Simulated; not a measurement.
**Question.** W (bcc (W type), Im-3m) is relaxed with LDA in a plane-wave PAW code. What lattice parameters of the conventional cell result?

**Answer.** a = 3.136 Å.

Measured, for comparison: a (Å) 3.160 [static lattice; 0 K; as given in Daniel Mejia-Rodriguez, S. B. Trickey, Physical review. B. (2018), arXiv:1807.09216] against 3.136. The calculation is for a static lattice.

The LDA relaxation kept the symmetry of its start. No spin polarisation was allowed. Scalar-relativistic: spin–orbit coupling is off unless named, which matters more the heavier the elements.

Potentials: the later of the program's two PAW sets.
